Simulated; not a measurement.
**BH₃Cl (doublet): one geometry, many settings at distance Cl1–H2 along a hydrogen transfer = 1.839 Å**

What do other methods and options give for BH₃Cl (doublet) at this geometry, and how long do they take?

Program: an electronic-structure code, Gaussian basis. Level of theory: the settings change from run to run. These are calculated values, not measurements.

12 further runs of the same task are left out: 5 for a known fault of the program, 1 for a mislabelled method, 6 that didn't finish.

**1. The geometry**

The geometry derives from fragments relaxed apart (PBE0/def2-TZVP) and kept rigid, so it is no stationary point. A hydrogen atom is moved between rigid fragments.

5 atoms, charge 0, spin multiplicity 2.

Atoms are counted from 1 here; the program's logs count them from 0.

Bond lengths: H2–B3 1.263 Å, B3–H4 1.191 Å, B3–H5 1.191 Å. Angles: H2–B3–H4 115.3°, H2–B3–H5 115.3°, H4–B3–H5 129.4°.

**2. CISD/6-31G**

Contents of in.yaml:

```yaml
crystal:
  periodic: [false, false, false]
  atoms:
    - {symbol: Cl, position_ang: [-0.865707, 0.000000, 0.000000]}
    - {symbol: H, position_ang: [0.973293, 0.000000, 0.000000]}
    - {symbol: B, position_ang: [2.236293, 0.000000, 0.000000]}
    - {symbol: H, position_ang: [2.745366, 0.000000, 1.077008]}
    - {symbol: H, position_ang: [2.745366, 0.000000, -1.077008]}
basis:
  gaussian: {orbitals: 6-31G}
magnetization: {spin_polarized: false, initial_magnetization: 1}
correlation: {active_space: {ras: {orbitals: [6, 1, 15], electrons: 13, max_holes: 2, max_particles: 2}, fixed_orbitals: true}}
```

Command:

```console
$ dft run in.yaml --threads 1 --pin off --events-out ev --progress --plain --max-ram 2393MiB
```

The log of the run:

```text
Functional definition: HF
  name "HF"
  cite "Fock, Z. Phys. 61, 126 (1930) doi:10.1007/BF01340294"
  parent pbe
  exchange = exact_x
  correlation = 0
362 factors; integrals over basis functions are off by at most 2.6e-4 eV
mean field evaluation 1: about -13216.9938 eV, gradient 1.5e1 eV
mean field evaluation 2: about -13216.9912 eV, gradient 1.5e1 eV
mean field evaluation 4: about -13219.0782 eV, gradient 3.1e0 eV
mean field evaluation 8: about -13219.2889 eV, gradient 8.9e-2 eV
mean field evaluation 16: about -13218.4280 eV, gradient 9.5e-3 eV
mean field evaluation 32: about -13218.4093 eV, gradient 2.4e-6 eV
mean field evaluation 64: about -13218.2163 eV, gradient 6.0e0 eV
mean field -13219.28890662 eV, -485.7999069623 hartree, gradient 1.6e-6 eV, S^2 0.750000; 12 other end points of the search recorded, 0 dependent functions left out
reference -13219.28890662 eV, -485.7999069623 hartree; 13, 12 occupied and 15, 16 virtual orbitals, 362 factors
state -13222.22227311 eV, -485.9077061927 hartree
Total energy: -13222.22227311 eV, -485.9077061927 hartree
```

Run time: 1.4 s. Hardware: 1 thread of Intel Xeon Platinum 8375C at 2.90GHz, shared host.

From the report: 6,298 determinants.

**3. MP2 on ROHF/def2-SVP**

in.yaml, as its differences from that of step 2:

```diff
@@ -9,4 +9,5 @@
 basis:
-  gaussian: {orbitals: 6-31G}
+  gaussian: {orbitals: def2-SVP}
 magnetization: {spin_polarized: false, initial_magnetization: 1}
-correlation: {active_space: {ras: {orbitals: [6, 1, 15], electrons: 13, max_holes: 2, max_particles: 2}, fixed_orbitals: true}}
+correlation: {method: mp2, electrons: outside_noble_gas}
+accuracy: high
```

The command is unchanged.

The log of the run, cut to the lines that bear on the results:

```text
Functional definition: HF
  name "HF"
  cite "Fock, Z. Phys. 61, 126 (1930) doi:10.1007/BF01340294"
  parent pbe
[...]
930 factors; integrals over basis functions are off by at most 3.8e-9 eV
[...]
mean field -13215.69109484 eV, -485.6676898180 hartree, gradient 7.7e-8 eV, S^2 0.750000; 12 other end points of the search recorded, 0 dependent functions left out
[...]
6 core orbitals not correlated: weight in the atoms' cores, before any rotation towards them, 1.000 or more for the frozen orbitals, at most 0.000 for the correlated occupied ones
reference -13215.69109484 eV, -485.6676898180 hartree; 7, 6 occupied and 34, 35 virtual orbitals, 930 factors
second order -5.82043815 eV of doubles, -0.09122453 eV of singles
Total energy: -13221.60275752 eV, -485.8849394144 hartree
```

It took 3 s on 1 thread of Intel Xeon Platinum 8375C at 2.90GHz, shared host.

**4. MP2 on ROHF/6-31G**

in.yaml, as its differences from that of step 3:

```diff
@@ -9,5 +9,6 @@
 basis:
-  gaussian: {orbitals: def2-SVP}
+  gaussian: {orbitals: 6-31G, fitting: {mean_field: def2-universal-jkfit}}
 magnetization: {spin_polarized: false, initial_magnetization: 1}
-correlation: {method: mp2, electrons: outside_noble_gas}
+correlation: {method: mp2, electrons: valence}
 accuracy: high
+output: {forces: true}
```

The command is unchanged.

The log of the run, cut to the lines that bear on the results:

```text
Functional definition: HF
  name "HF"
  cite "Fock, Z. Phys. 61, 126 (1930) doi:10.1007/BF01340294"
  parent pbe
[...]
257 factors; integrals over basis functions are off by at most 4.8e-2 eV
[...]
mean field -13219.28839221 eV, -485.7998880582 hartree, gradient 1.2e-8 eV, S^2 0.750000; 12 other end points of the search recorded, 0 dependent functions left out
[...]
6 core orbitals not correlated: weight in the atoms' cores, before any rotation towards them, 1.000 or more for the frozen orbitals, at most 0.000 for the correlated occupied ones
reference -13219.28839221 eV, -485.7998880582 hartree; 7, 6 occupied and 15, 16 virtual orbitals, 257 factors
second order -2.38045117 eV of doubles, -0.03846029 eV of singles
[...]
Total energy: -13221.70730367 eV, -485.8887814148 hartree
Atom 0 at    -0.865707     0.000000     0.000000 Å, force    -0.707218    -0.000000     0.000000 eV/Å
Atom 1 at     0.973293     0.000000     0.000000 Å, force     1.145024     0.000000    -0.000000 eV/Å
Atom 2 at     2.236293     0.000000     0.000000 Å, force    -0.867836    -0.000000     0.000000 eV/Å
Atom 3 at     2.745366     0.000000     1.077008 Å, force     0.215015    -0.000000    -0.111392 eV/Å
Atom 4 at     2.745366     0.000000    -1.077008 Å, force     0.215015    -0.000000     0.111392 eV/Å
Dipole moment:     0.400455     0.000000     0.000000 e Å
```

Wall time 1.6 s (1 thread of Intel Xeon Platinum 8375C at 2.90GHz, shared host).

**5. MP2 on ROHF/cc-pVDZ**

in.yaml, as its differences from that of step 4:

```diff
@@ -9,6 +9,5 @@
 basis:
-  gaussian: {orbitals: 6-31G, fitting: {mean_field: def2-universal-jkfit}}
+  gaussian: {orbitals: cc-pVDZ}
 magnetization: {spin_polarized: false, initial_magnetization: 1}
-correlation: {method: mp2, electrons: valence}
-accuracy: high
-output: {forces: true}
+correlation: {method: mp2, electrons: outside_noble_gas}
+scf: {lower_state_search: full}
```

Same command.

The log of the run, cut to the lines that bear on the results:

```text
Functional definition: HF
  name "HF"
  cite "Fock, Z. Phys. 61, 126 (1930) doi:10.1007/BF01340294"
  parent pbe
[...]
455 factors; integrals over basis functions are off by at most 1.5e-3 eV
[...]
mean field -13220.37573509 eV, -485.8398471719 hartree, gradient 2.8e-6 eV, S^2 0.750000; 18 other end points of the search recorded, 0 dependent functions left out
[...]
6 core orbitals not correlated: weight in the atoms' cores, before any rotation towards them, 1.000 or more for the frozen orbitals, at most 0.000 for the correlated occupied ones
reference -13220.37573509 eV, -485.8398471719 hartree; 7, 6 occupied and 34, 35 virtual orbitals, 455 factors
second order -5.87037880 eV of doubles, -0.09332266 eV of singles
Total energy: -13226.33943655 eV, -486.0590091583 hartree
```

Wall time 3 s (1 thread of Intel Xeon Platinum 8375C at 2.90GHz, shared host).

**6. The runs in one table**

Where basis and cores are those of an earlier UCCSDT(Q)/cc-pVDZ run (-13227.5386 eV), and the state is the same kind, the miss against it is given.

```csv
level,correlated,functions,energy (eV),from UCCSDT(Q) (meV),time
CISD/6-31G,outside noble gas,28,-13222.2223,,1.4 s
MP2 on ROHF/def2-SVP,outside noble gas,47,-13221.6028,,3 s
MP2 on ROHF/6-31G,valence,28,-13221.7073,,1.6 s
MP2 on ROHF/cc-pVDZ,outside noble gas,47,-13226.3394,1199.1,3 s
```

**7. What came out**

| quantity | value |
| --- | --- |
| runs | 4 |
| quickest | CISD/6-31G, 1.4 s |
| slowest | MP2 on ROHF/cc-pVDZ, 3 s |

What this shows: Total energies in different bases, with other cores or another treatment of relativity can't be set against each other. MP2 on ROHF/cc-pVDZ took 2 times as long as CISD/6-31G; the jobs differ in more than the method.
